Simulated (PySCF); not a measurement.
# F2 (fluorine): r2SCAN/cc-pVTZ

What is the vertical ionisation energy of F2 (fluorine) at r2SCAN/cc-pVTZ? Input form: a Python script.

The calculation is run with PySCF 2.14.0.

1 further run of the same task is left out (set aside as unsound or not needed). Runs told in other sessions of the task aren't counted.

**Experimental background.**

From NIST CCCBDB; in doubt, as an older value, an estimate or one at odds with other calculations, for the gas: vertical ionisation energy 15.7 eV.

The results are compared with them further down.

## Step 1: Starting point

F2: 2 atoms, total charge 0, spin state singlet. SMILES: `FF`. The shape is that of a PBE0-D4/def2-TZVP optimisation.

Bond lengths: F1–F2 1.376 Å.

## Step 2: The energy at r2SCAN/cc-pVTZ

Input file job.py:

```python
# FF
from pyscf import gto, dft

system = gto.Mole()
system.atom = '''
F     -1.103411     0.401378    -0.557469
F      1.103411    -0.401378     0.557469
'''
system.charge = 0
system.spin = 0
system.unit = 'bohr'
system.basis = 'cc-pvtz'
system.verbose = 3
system.max_memory = 1860
system.build()

mf = dft.RKS(system)
mf.xc = 'r2scan'
mf.grids.level = 5
mf.conv_tol = 1e-10
mf.kernel()
if not mf.converged:
    mf = mf.newton().run(mf.mo_coeff, mf.mo_occ)

etot = mf.e_tot
print(f'total energy: {etot:.8f} hartree')
```

Command:

```
$ OMP_NUM_THREADS=1 python job.py
```

Standard output:

```text
<dir> SyntaxWarning: invalid escape sequence '\W'
  S = {(paw_set(r)[0], bool(re.search(r"spin_orbit\W+true|paw_fr", str((r.get("files") or {}).get("input") or "")) or re.search("(?i)spin.orbit\W+(value\W+)?(true|yes)|value\W+spin-orbit", json.dumps(r.get("inputs"), default=str)))) for r in records}
converged SCF energy = -199.505115661728
total energy: -199.50511566 hartree
```

Wall time 5.1 s (1 thread of Arm Neoverse V1, shared host); peak memory 0.31 GiB.

## Step 3: The doublet cation at the same level

Input file calc.py:

```python
from pyscf import gto, dft

molecule = gto.Mole()
molecule.atom = 'F -0.583900 0.212400 -0.295000; F 0.583900 -0.212400 0.295000'
molecule.basis = 'cc-pvtz'
molecule.verbose = 4
molecule.max_memory = 1860
molecule.charge = 1
molecule.spin = 1
molecule.build()

ks = dft.UKS(molecule, xc='r2scan')
ks.conv_tol = 1e-10
ks.grids.level = 5
ks.kernel()
if not ks.converged:
    ks = ks.newton().run(ks.mo_coeff, ks.mo_occ)

etot = ks.e_tot
print(f'total energy: {etot:.8f} hartree')
```

Command:

```
$ OMP_NUM_THREADS=1 python calc.py
```

Standard output:

```text
<dir> SyntaxWarning: invalid escape sequence '\W'
  S = {(paw_set(r)[0], bool(re.search(r"spin_orbit\W+true|paw_fr", str((r.get("files") or {}).get("input") or "")) or re.search("(?i)spin.orbit\W+(value\W+)?(true|yes)|value\W+spin-orbit", json.dumps(r.get("inputs"), default=str)))) for r in records}

PySCF version 2.14.0

[INPUT] num. atoms = 2
[INPUT] num. electrons = 17
[INPUT] charge = 1
[INPUT] spin (= nelec alpha-beta = 2S) = 1
[INPUT] symmetry False subgroup None
[INPUT] Mole.unit = angstrom
[INPUT] Symbol           X                Y                Z      unit          X                Y                Z       unit  Magmom
[INPUT]  1 F     -0.583900000000   0.212400000000  -0.295000000000 AA   -1.103411084134   0.401377828858  -0.557469206747 Bohr   0.0
[INPUT]  2 F      0.583900000000  -0.212400000000   0.295000000000 AA    1.103411084134  -0.401377828858   0.557469206747 Bohr   0.0

nuclear repulsion = 31.1594507629376
number of shells = 18
number of NR pGTOs = 84
number of NR cGTOs = 60
basis = cc-pvtz
ecp = {}

******** <class 'pyscf.dft.uks.UKS'> ********
method = UKS
initial guess = minao
damping factor = 0
level_shift factor = 0
DIIS = <class 'pyscf.scf.diis.CDIIS'>
diis_start_cycle = 1
diis_space = 8
diis_damp = 0
SCF conv_tol = 1e-10
SCF conv_tol_grad = None
SCF max_cycles = 50
direct_scf = True
direct_scf_tol = 1e-13
number electrons alpha = 9  beta = 8
XC library pyscf.dft.libxc version 7.0.0
    S. Lehtola, C. Steigemann, M. J.T. Oliveira, and M. A.L. Marques.,  SoftwareX 7, 1–5 (2018)
XC functionals = r2scan
    J. W. Furness, A. D. Kaplan, J. Ning, J. P. Perdew, and J. Sun.,  J. Phys. Chem. Lett. 11, 8208-8215 (2020)
    J. W. Furness, A. D. Kaplan, J. Ning, J. P. Perdew, and J. Sun.,  J. Phys. Chem. Lett. 11, 9248-9248 (2020)
    J. W. Furness, A. D. Kaplan, J. Ning, J. P. Perdew, and J. Sun.,  J. Phys. Chem. Lett. 11, 8208-8215 (2020)
    J. W. Furness, A. D. Kaplan, J. Ning, J. P. Perdew, and J. Sun.,  J. Phys. Chem. Lett. 11, 9248-9248 (2020)
radial grids:
    Treutler-Ahlrichs [JCP 102, 346 (1995); DOI:10.1063/1.469408] (M4) radial grids

becke partition: Becke, JCP 88, 2547 (1988); DOI:10.1063/1.454033
pruning grids: <function nwchem_prune>
grids dens level: 5
symmetrized grids: False
atomic radii adjust function: <function treutler_atomic_radii_adjust>
small_rho_cutoff = 0
Set gradient conv threshold to 1e-05
tot grids = 87760
init E= -199.629122015542
[... the frontier-level lines of each cycle are left out ...]



cycle= 1 E= -198.866537495245  delta_E= 0.763  |g|= 0.471  |ddm|= 0.875
cycle= 2 E= -198.900701655264  delta_E= -0.0342  |g|= 0.39  |ddm|= 0.374
cycle= 3 E= -198.937976209884  delta_E= -0.0373  |g|= 0.0159  |ddm|= 0.137
cycle= 4 E= -198.938061165504  delta_E= -8.5e-05  |g|= 0.00267  |ddm|= 0.00903
cycle= 5 E= -198.938063888675  delta_E= -2.72e-06  |g|= 0.000351  |ddm|= 0.00163
cycle= 6 E= -198.938063932566  delta_E= -4.39e-08  |g|= 0.000153  |ddm|= 0.000228
cycle= 7 E= -198.938063939064  delta_E= -6.5e-09  |g|= 1.45e-05  |ddm|= 6.52e-05
cycle= 8 E= -198.938063939155  delta_E= -9.08e-11  |g|= 2.76e-06  |ddm|= 1.46e-05
Extra cycle  E= -198.938063939171  delta_E= -1.56e-11  |g|= 2.72e-06  |ddm|= 1.05e-05
converged SCF energy = -198.938063939171  <S^2> = 0.75289126  2S+1 = 2.0028892
total energy: -198.93806394 hartree
```

Wall time 10 s (1 thread of Arm Neoverse V1, shared host); peak memory 0.33 GiB.

## Step 4: Outcome

Level: r2SCAN/cc-pVTZ.

| quantity | value |
| --- | --- |
| singlet F2: total energy | -199.50512 Eh |
| singlet F2: dipole moment | 0.00 D |
| singlet F2: HOMO energy | -9.63 eV |
| singlet F2: LUMO energy | -4.56 eV |
| singlet F2: HOMO–LUMO gap | 5.07 eV |
| doublet cation: total energy | -198.93806 Eh |
| doublet cation: HOMO energy (highest over α and β) | -22.29 eV |
| doublet cation: LUMO energy (lowest over α and β) | -21.18 eV |
| doublet cation: ⟨S²⟩ | 0.753 |
| vertical ionisation energy (to the doublet cation) | 15.430 eV |

Removing an electron at fixed nuclei costs 15.43 eV (1489 kJ/mol). The negative HOMO energy of the first species, 9.63 eV, lies 5.80 eV below that difference. The measured vertical value is 15.70 eV (NIST CCCBDB; in doubt, as an older value, an estimate or one at odds with other calculations): this level is 0.27 eV (1.7 %) too low.
